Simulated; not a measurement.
**Data sheet: SnSe$_{2}$ (DFT)**

SnSe2:
```
SnSe2
1.0
    3.84087     0.00000     0.00000
   -1.92044     3.32629     0.00000
    0.00000     0.00000     6.52675
Sn Se
1 2
Cartesian
  0.00000   0.00000   0.00000
  1.92044   1.10876   4.95336
  0.00000   2.21753   1.57339
```

Space group P-3m1 (No. 164), CdI2 type; conventional cell a = 3.8409 Å, b = 3.8409 Å, c = 6.5267 Å, α = 90.00°, β = 90.00°, γ = 120.00°.

Method: the unnamed program at the r²SCAN level (PAW). The cell and atoms are relaxed at this level. Other levels are named where they apply.

**Cell and energy**

| Item | Result |
|---|---|
| Volume per atom | 27.79 Å³ |
| Density | 5.51 g/cm³ |
| Formation energy from the elements (no fitted shifts) | -0.43 eV/atom |

**Electronic structure**

| Item | Value |
|---|---|
| Band gap | 1.00 eV (indirect) |
| Valence-band maximum | off the standard path, at k = (0.000, 0.148, -0.141) in fractions of the reciprocal vectors |
| Conduction-band minimum | off the standard path, at k = (0.000, 0.474, 0.365) in fractions of the reciprocal vectors |
| Smallest direct gap on the standard path | 1.45 eV |

Measured values beside these (the calculation is for a static lattice, so differences also hold thermal and zero-point effects unless the basis says static lattice):

```tsv
quantity	measured	r²SCAN	basis and source
gap (eV)	0.98	1.00 (no spin–orbit coupling)	indirect; temperature not stated; as given in Joseph M. Gonzalez, Ivan I. Oleynik, Physical review. B. (2016), arXiv:1609.04381
c (Å)	6.140	6.527	temperature not stated; as given in Joseph M. Gonzalez, Ivan I. Oleynik, Physical review. B. (2016), arXiv:1609.04381
ΔH_f (eV/atom)	-0.43	-0.43	room temperature; 298 K; as given in Yubo Zhang, Daniil A. Kitchaev, Julia Yang et al., npj Computational Materials (2018), doi:10.1038/s41524-018-0065-z
```

The cell was relaxed with r²SCAN under the symmetry of its start. A crystal of weakly bound layers computed without a dispersion correction: the cell and the soft elastic constants depend strongly on that. The references are the lowest solids computed at this level, not always the standard phases. Scalar-relativistic: spin–orbit coupling is off unless named, which matters more the heavier the elements.

Potentials: the earlier of the program's two PAW sets. The files were generated under PBE; for other functionals the program regenerates the frozen cores, and for LDA and PBEsol the local potential too.
